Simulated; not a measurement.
# Pyridine (C5H5N): a spread of methods and bases, part 2 of 2

Gaussian basis; the settings change from run to run.

## (9) B3LYP5/x2c-TZVPPall

Set apart from the defaults: atoms shaken by 0.08 Å.

File in.yaml:

```yaml
crystal:
  periodic: [false, false, false]
  atoms:
    - {symbol: C, position_ang: [-0.586391, -0.799184, -0.655018]}
    - {symbol: C, position_ang: [-0.480273, -0.885838, 0.832086]}
    - {symbol: C, position_ang: [0.321083, -0.028940, 1.325551]}
    - {symbol: N, position_ang: [0.874094, 1.039267, 0.935504]}
    - {symbol: C, position_ang: [0.532315, 1.186570, -0.391146]}
    - {symbol: C, position_ang: [-0.027285, 0.298984, -1.232634]}
    - {symbol: H, position_ang: [-1.245759, -1.407850, -1.194547]}
    - {symbol: H, position_ang: [-0.705076, -1.850729, 1.250247]}
    - {symbol: H, position_ang: [0.747198, -0.164583, 2.538435]}
    - {symbol: H, position_ang: [1.076890, 2.126778, -0.861627]}
    - {symbol: H, position_ang: [-0.198201, 0.477138, -2.329855]}
basis:
  gaussian: {orbitals: x2c-TZVPPall}
hamiltonian: {xc: {name: B3LYP5}}
output: {forces: true}
```

The run is started by

```
> dft run in.yaml --threads 4 --pin off --events-out ev --progress --plain --max-ram 10444MiB
```

What it wrote:

```text
Functional definition: B3LYP5
  name "B3LYP5"
  cite "Stephens, Devlin, Chabalowski & Frisch, J. Phys. Chem. 98, 11623 (1994) doi:10.1021/j100096a001"
  cite "Becke, Phys. Rev. A 38, 3098 (1988) doi:10.1103/PhysRevA.38.3098"
  cite "Lee, Yang & Parr, Phys. Rev. B 37, 785 (1988) doi:10.1103/PhysRevB.37.785"
  cite "Vosko, Wilk & Nusair, Can. J. Phys. 58, 1200 (1980) doi:10.1139/p80-159"
  parameter a0 = 0.2
  parameter ax = 0.72
  parameter ac = 0.81
  exchange = (1 - a0 - ax)*slater_x + ax*b88_x + a0*exact_x
  correlation = (1 - ac)*vwn5_c + ac*lyp_c
1350 factors; their error is unknown
mean field evaluation 1: about -6744.7526 eV, gradient 6.6e1 eV
mean field evaluation 2: about -6736.3764 eV, gradient 8.8e1 eV
mean field evaluation 4: about -6754.9886 eV, gradient 1.0e1 eV
mean field evaluation 8: about -6755.2281 eV, gradient 1.9e-1 eV
mean field evaluation 16: about -6755.2190 eV, gradient 1.4e-2 eV
mean field -6755.21904661 eV, -248.2497211109 hartree, gradient 8.4e-6 eV, S^2 0.000000; 0 other end points of the search recorded, 0 dependent functions left out
the calculation of the forces begins
reference -6755.21930874 eV, -248.2497307439 hartree; 21, 21 occupied and 235, 235 virtual orbitals, 1350 factors
Total energy: -6755.21930874 eV, -248.2497307439 hartree
Relativity: scalar
Atom 0 at    -0.586391    -0.799184    -0.655018 Å, force    -0.695294     0.333714     3.763988 eV/Å
Atom 1 at    -0.480273    -0.885838     0.832086 Å, force    -2.722249    -4.710594    -6.821328 eV/Å
Atom 2 at     0.321083    -0.028940     1.325551 Å, force     4.228226     0.374272    10.958610 eV/Å
Atom 3 at     0.874094     1.039267     0.935504 Å, force    -0.548900     2.556201    -5.003721 eV/Å
Atom 4 at     0.532315     1.186570    -0.391146 Å, force     4.855951     5.081909    -0.015815 eV/Å
Atom 5 at    -0.027285     0.298984    -1.232634 Å, force    -1.594417    -0.580651    -2.047620 eV/Å
Atom 6 at    -1.245759    -1.407850    -1.194547 Å, force    -0.474959    -1.249969    -0.643107 eV/Å
Atom 7 at    -0.705076    -1.850729     1.250247 Å, force    -0.436345     0.210976     0.595222 eV/Å
Atom 8 at     0.747198    -0.164583     2.538435 Å, force    -1.675710    -0.368144    -2.939320 eV/Å
Atom 9 at     1.076890     2.126778    -0.861627 Å, force    -1.482310    -1.711726     0.863403 eV/Å
Atom 10 at    -0.198201     0.477138    -2.329855 Å, force     0.546008     0.064011     1.289687 eV/Å
Dipole moment:    -0.259702    -0.307386    -0.394557 e Å
```

It took 7.5 s on 4 threads of Arm Neoverse N1, shared host; peak memory 0.73 GiB.

Largest force 11.752 eV/Å, dipole 2.71 D.

## (10) B3LYP5/aug-cc-pVTZ

File in.yaml:

```yaml
crystal:
  periodic: [false, false, false]
  atoms:
    - {symbol: C, position_ang: [-0.662151, -0.770735, -0.612491]}
    - {symbol: C, position_ang: [-0.415620, -0.970081, 0.735757]}
    - {symbol: C, position_ang: [0.371468, -0.045531, 1.406837]}
    - {symbol: N, position_ang: [0.904800, 1.024802, 0.828452]}
    - {symbol: C, position_ang: [0.660635, 1.204214, -0.464909]}
    - {symbol: C, position_ang: [-0.112183, 0.341291, -1.228299]}
    - {symbol: H, position_ang: [-1.272178, -1.469780, -1.173482]}
    - {symbol: H, position_ang: [-0.823352, -1.824612, 1.262319]}
    - {symbol: H, position_ang: [0.583604, -0.173301, 2.465025]}
    - {symbol: H, position_ang: [1.106277, 2.085679, -0.918235]}
    - {symbol: H, position_ang: [-0.275999, 0.540854, -2.280476]}
basis:
  gaussian: {orbitals: aug-cc-pVTZ}
hamiltonian: {xc: {name: B3LYP5}}
output: {forces: true}
```

The command is unchanged.

What it wrote:

```text
Functional definition: B3LYP5
  name "B3LYP5"
  cite "Stephens, Devlin, Chabalowski & Frisch, J. Phys. Chem. 98, 11623 (1994) doi:10.1021/j100096a001"
  cite "Becke, Phys. Rev. A 38, 3098 (1988) doi:10.1103/PhysRevA.38.3098"
  cite "Lee, Yang & Parr, Phys. Rev. B 37, 785 (1988) doi:10.1103/PhysRevB.37.785"
  cite "Vosko, Wilk & Nusair, Can. J. Phys. 58, 1200 (1980) doi:10.1139/p80-159"
  parameter a0 = 0.2
  parameter ax = 0.72
  parameter ac = 0.81
  exchange = (1 - a0 - ax)*slater_x + ax*b88_x + a0*exact_x
  correlation = (1 - ac)*vwn5_c + ac*lyp_c
1510 factors; their error is unknown
mean field evaluation 1: about -6743.3629 eV, gradient 6.8e1 eV
mean field evaluation 2: about -6734.9891 eV, gradient 9.0e1 eV
mean field evaluation 4: about -6754.3057 eV, gradient 8.8e0 eV
mean field evaluation 8: about -6754.4758 eV, gradient 2.2e-1 eV
mean field evaluation 16: about -6754.4464 eV, gradient 3.9e-4 eV
mean field -6754.44635618 eV, -248.2213252613 hartree, gradient 1.3e-5 eV, S^2 0.000000; 0 other end points of the search recorded, 0 dependent functions left out
the calculation of the forces begins
reference -6754.44666793 eV, -248.2213367180 hartree; 21, 21 occupied and 370, 370 virtual orbitals, 1510 factors
Total energy: -6754.44666793 eV, -248.2213367180 hartree
Atom 0 at    -0.662151    -0.770735    -0.612491 Å, force    -0.146939    -0.168528    -0.135191 eV/Å
Atom 1 at    -0.415620    -0.970081     0.735757 Å, force    -0.086494    -0.178096     0.104381 eV/Å
Atom 2 at     0.371468    -0.045531     1.406837 Å, force     0.012496    -0.133516     0.355389 eV/Å
Atom 3 at     0.904800     1.024802     0.828452 Å, force     0.127306     0.145908     0.117065 eV/Å
Atom 4 at     0.660635     1.204214    -0.464909 Å, force     0.105531     0.268598    -0.246828 eV/Å
Atom 5 at    -0.112183     0.341291    -1.228299 Å, force    -0.036709     0.036972    -0.217697 eV/Å
Atom 6 at    -1.272178    -1.469780    -1.173482 Å, force     0.036984     0.042434     0.034061 eV/Å
Atom 7 at    -0.823352    -1.824612     1.262319 Å, force     0.024975     0.050911    -0.028890 eV/Å
Atom 8 at     0.583604    -0.173301     2.465025 Å, force    -0.017640     0.000261    -0.063687 eV/Å
Atom 9 at     1.106277     2.085679    -0.918235 Å, force    -0.030435    -0.055228     0.019433 eV/Å
Atom 10 at    -0.275999     0.540854    -2.280476 Å, force     0.010925    -0.009715     0.061963 eV/Å
Dipole moment:    -0.264556    -0.303163    -0.243291 e Å
```

Wall time 17 s (4 threads of Arm Neoverse N1, shared host); peak memory 1.7 GiB.

Largest force 0.380 eV/Å, dipole 2.26 D.

## (11) All runs side by side

```
              level  charge  multiplicity  geometry  functions  energy (eV)    time
    wB97X/6-31++G**       0             1   relaxed        144    -6754.650     8 s
       HF/def2-SVPD       0             1   relaxed        160    -6708.137  0.95 s
    PBE0-DH/cc-pVDZ       0             1   relaxed        109    -6748.098   6.5 s
  B2GP-PLYP/pcseg-2       0             1   relaxed        250    -6751.103    24 s
r2SCAN/ANO-RCC-VTZP       0             3   relaxed        250    -6753.759    88 s
 PBE0-DH/def2-TZVPD       0             1   relaxed        267    -6750.568    38 s
   wB97/def2-mTZVPP       0             1    shaken        144    -6756.226   5.5 s
B3LYP5/x2c-TZVPPall       0             1    shaken        256    -6755.219   7.5 s
 B3LYP5/aug-cc-pVTZ       0             1   relaxed        391    -6754.447    17 s
```

## (12) Results

What follows sums up all 2 parts.

```
                                         quantity                      value
                                             runs                          9
                                         quickest       HF/def2-SVPD, 0.95 s
                                          slowest  r2SCAN/ANO-RCC-VTZP, 88 s
spread of total energies, same state and geometry                    46.5 eV
                  dipole, same state and geometry             2.09 to 2.40 D
```

What this shows: r2SCAN/ANO-RCC-VTZP took 93 times as long as HF/def2-SVPD. The jobs differ in tasks and options as well as level. Total energies at one charge and spin differ by 47 eV between levels, so only differences within one level mean anything. At the PBE0-D4/def2-TZVP geometry and in the same state, runs without warnings or point charges leave forces up to 0.75 eV/Å (HF/def2-SVPD), against 11.8 eV/Å where the atoms were moved. At that geometry and state the dipole changes by 15 % between the lowest and highest value.
